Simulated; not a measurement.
In r²SCAN (plane waves, PAW), Ba in the bcc (W type) structure (Im-3m) relaxes to a = 5.071 Å.

Electronic character: metallic (no gap). Gap from r²SCAN with spin–orbit coupling: none (metallic).

The relaxed-ion elastic constants in GPa are C11 = 12.4, C12 = 6.3, C44 = 9.0. The elastic constants imply a Debye temperature near 106 K. The phonon dispersion is stable (no imaginary branch).

Measured, for comparison: a (Å) 4.995 [static lattice; 0 K; as given in Gábor I. Csonka, John P. Perdew, Adrienn Ruzsinszky et al., Physical Review B (2009), arXiv:0903.4037] against 5.071. The calculation is for a static lattice.

Symmetry was held in the r²SCAN relaxation. As this level gives no gap, shear constants depend on the k-mesh and smearing (Fermi–Dirac, 0.1 eV here). As this level gives no gap, phonon frequencies hold no LO–TO term and depend on the k-mesh and smearing (Fermi–Dirac, 0.1 eV here). Spin–orbit coupling is left out wherever it is not named.

Potentials: the later of the program's two PAW sets.
